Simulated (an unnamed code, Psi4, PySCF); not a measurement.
Molecule: formaldehyde, CH₂O, net charge 0, singlet state. SMILES: C=O
Structure (B3LYP-D3(BJ)/def2-TZVP (unnamed code) minimum search):
```
C
O 1 1.1989
H 1 1.1075 2 122.05
H 1 1.1075 3 115.91 2 180.00
```

B3LYP/6-31G* beside other levels, property by property. Conventions: 6-31G* and kin with 6d, 5d where marked; no dispersion term unless named; frozen cores in correlated levels; open shells spin-unrestricted; no spin-orbit coupling; non-relativistic; 6-311+G** with 5d; each state is the SCF solution reached for its charge and spin; atomisation electronic, to ground-state atoms. Basis-set limits of correlation are two-point, X^-3; Hartree-Fock from the larger set. First-principles rows: single points at B3LYP-D3(BJ) geometries (unnamed code), with unscaled harmonic terms from B3LYP/6-31G* at its own minima, enthalpies of formation by atomisation with measured atoms. Levels can end on unlike triplets.

Measured values: Active Thermochemical Tables 1.112 (ions: stationary electron), as tabulated in the package chemicals; Active Thermochemical Tables 1.112 (ions: stationary electron), as tabulated in the package chemicals; G2/97 table in ASE (Curtiss et al.); CCCBDB table in ASE; NIST CCCBDB, as tabulated in the package chemicals; they hold spin-orbit and core effects, anharmonicity. Coupled cluster (unnamed code) is a level with limits of its own, used here on species with T1 under 0.025 (0.045 for open shells) and stable references: (a) CCSD(T)/CBS(cc-pVTZ,cc-pVQZ); (b) CCSD(T)/CBS(def2-TZVPPD,def2-QZVPPD).

```tsv
property	B3LYP/6-31G* (unnamed code)	B3LYP/6-311+G** (unnamed code)	M06-2X/6-31G* (5d) (PySCF)	wB97X-D/6-31G* (Psi4)	to compare with
C-H bond dissociation enthalpy at 298 K, to [CH]=O (CHO) + H atom (kcal/mol)	87.1	85.9	88.4	87.6	88.2 measured
enthalpy of formation at 298 K (kcal/mol)	-23.9	-22.3	-23.7	-23.8	-26.1 measured
vertical ionisation energy to the doublet (eV)	10.73	10.91	10.85	10.74	10.88 measured
proton affinity at O (heteroatom site), enthalpy at 298 K, to C=[OH+] (kcal/mol)	169.8	168.6	168.9	171.9	170.5 coupled cluster (a)
atomisation energy (kcal/mol)	372.0	370.4	371.9	371.9	373.2 coupled cluster (b)
vertical triplet-singlet gap, E(triplet) - E(singlet) (eV)	3.49	3.34	3.69	3.54	3.67 coupled cluster (b)
size of the dipole moment (D)	2.16	2.46	2.26	2.29	2.33 measured
```

As the rows show:
- C-H bond dissociation enthalpy at 298 K, to [CH]=O (CHO) + H atom: B3LYP/6-31G* lies 1.1 kcal/mol below the measured value.
- enthalpy of formation at 298 K: B3LYP/6-31G* lies 2.2 kcal/mol above the measured value.
- vertical ionisation energy to the doublet: B3LYP/6-31G* lies 0.15 eV below the measured value.
- proton affinity at O (heteroatom site), enthalpy at 298 K, to C=[OH+]: B3LYP/6-31G* lies 0.7 kcal/mol below coupled cluster.
- atomisation energy: B3LYP/6-31G* lies 1.2 kcal/mol below coupled cluster.
- vertical triplet-singlet gap, E(triplet) - E(singlet): B3LYP/6-31G* lies 0.18 eV below coupled cluster.
- size of the dipole moment: B3LYP/6-31G* lies 0.17 D below the measured value.

The properties are those with a value to compare with, at most eight drawn at random. No case is left out for the size of its miss. Left out are saddle points of the reference geometry, anions that the best level run finds unbound, excited spin states, species near biochemistry, cases with under five habitual levels, runs that failed or whose electronic state is in doubt, and table entries that another table contradicts.
